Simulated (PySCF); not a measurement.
# M06-2X/STO-3G run of C2H2 (acetylene)

What is the vertical ionisation energy of C2H2 (acetylene) at M06-2X/STO-3G? The job is set up through a Python script.

The results are computed with PySCF 2.14.0.

9 further runs of the same task are left out: 3 that didn't finish, 6 set aside as unsound or not needed.

**Experimental background.**

From NIST CCCBDB, for the gas: vertical ionisation energy 11.49 eV.

The results are compared with them further down.

## Step 1: The molecule

The species is C2H2 (4 atoms), meant as a singlet with charge 0. As SMILES, `C#C`. The coordinates come from a PBE0-D4/def2-TZVP relaxation.

Bond lengths: C1–C2 1.197 Å, C1–H3 1.065 Å, C2–H4 1.065 Å. Angles: C1–C2–H4 180.0°, C2–C1–H3 180.0°.

## Step 2: The energy at M06-2X/STO-3G

input.py

```python
from pyscf import gto, dft

molecule = gto.M(
    atom='''
C    0.155500  -0.542100   0.200400
C   -0.155500   0.542100  -0.200400
H    0.432200  -1.506500   0.556900
H   -0.432200   1.506500  -0.556900
''',
    verbose=3,
    charge=0,
    spin=0,
    basis='sto-3g',
    max_memory=1860,
)

myscf = dft.RKS(molecule, xc='m06-2x')
myscf.conv_tol = 1e-10
myscf.grids.level = 5
myscf.kernel()
if not myscf.converged:
    myscf = myscf.newton().run(myscf.mo_coeff, myscf.mo_occ)

energy = myscf.e_tot
print('E(%s) = %.9f' % ('M06-2X', energy))
```

The run is started by

```sh
$ OMP_NUM_THREADS=1 python input.py
```

The program printed:

```text
converged SCF energy = -76.3535254795224
E(M06-2X) = -76.353525480
```

Wall time 1.6 s (1 thread of Arm Neoverse V2, shared host); peak memory 0.17 GiB.

## Step 3: The doublet cation

calc.py

```python
from pyscf import gto, dft

mol = gto.M(
    atom='''
C        0.155500      -0.542100       0.200400
C       -0.155500       0.542100      -0.200400
H        0.432200      -1.506500       0.556900
H       -0.432200       1.506500      -0.556900
''',
    basis='sto-3g',
    max_memory=1860,
    charge=1,
    verbose=3,
    spin=1,
)

calc0 = dft.UKS(mol)
calc0.xc = 'm06-2x'
calc0.conv_tol = 1e-10
calc0.grids.level = 5
calc0.kernel()
if not calc0.converged:
    calc0 = calc0.newton().run(calc0.mo_coeff, calc0.mo_occ)

energy = calc0.e_tot
print('Final energy', energy)
```

The run is started by

```sh
$ OMP_NUM_THREADS=1 python calc.py
```

The program printed:

```text
WARN: HOMO -0.26866652598892 >= LUMO -0.268666525988919

converged SCF energy = -75.960887073754  <S^2> = 0.75115567  2S+1 = 2.0011553
Final energy -75.96088707375401
```

Wall time 2.6 s (1 thread of Arm Neoverse V2, shared host); peak memory 0.18 GiB.

## Step 4: Results

At M06-2X/STO-3G:

```
                                          quantity         value
                        singlet C2H2: total energy  -76.35353 Eh
                       singlet C2H2: dipole moment        0.00 D
                         singlet C2H2: HOMO energy      -7.97 eV
                         singlet C2H2: LUMO energy       6.47 eV
                       singlet C2H2: HOMO–LUMO gap      14.44 eV
                      doublet cation: total energy  -75.96089 Eh
doublet cation: HOMO energy (highest over α and β)     -19.13 eV
 doublet cation: LUMO energy (lowest over α and β)     -12.87 eV
                              doublet cation: ⟨S²⟩         0.751
vertical ionisation energy (to the doublet cation)     10.684 eV
```

**Reading.** Removing an electron at fixed nuclei costs 10.68 eV (1031 kJ/mol). The negative HOMO energy of the first species, 7.97 eV, lies 2.71 eV below that difference. The measured vertical value is 11.49 eV (NIST CCCBDB): this level is 0.81 eV (7 %) too low. In a minimal basis such a difference can be off by several eV, whatever the method.
